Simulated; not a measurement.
Diatomic S$_{2}$, multiplicity 3 (the spin of the measured ground state).

Constants: fifth-degree fit in 1/R to seven points, most abundant isotopes. In def2 and cc sets the state is the lowest found near the PBE0 minimum, followed along R.

Cores are frozen in the correlated methods. CBS(a, b) extrapolates the correlation energy as X⁻³ and adds the Hartree–Fock energy of set b.

The values were computed with an electronic-structure code (Gaussian orbitals).

Question: What bond length and harmonic frequency does PBE0/def2-TZVPP give, and what D_e (from each atom's lowest state at the same level)?

Answer: r_e = 1.886 Å, ω_e = 753 cm⁻¹, D_e = 4.63 eV.

Question: What bond length and harmonic frequency does CAM-B3LYP/def2-TZVPP give, and what D_e (from each atom's lowest state at the same level)?

Answer: r_e = 1.884 Å, ω_e = 757 cm⁻¹, D_e = 4.35 eV.

Question: What bond length and harmonic frequency does CCSD(T)/CBS(aug-cc-pV(T+d)Z, aug-cc-pV(Q+d)Z) give?

Answer: r_e = 1.892 Å, ω_e = 734 cm⁻¹.

Measured for the ground state: r_e 1.8892 Å [Huber and Herzberg (1979), NIST Chemistry WebBook]. ω_e 725.71 cm-1, ω_e x_e 2.8582 cm-1, B_e 0.2954 cm-1, α_e 0.0015975 cm-1 [Irikura, J. Phys. Chem. Ref. Data 36, 389 (2007)]. D_0 4.369 eV [from 0 K enthalpies of formation in NIST CCCBDB].

The program is an electronic-structure code.
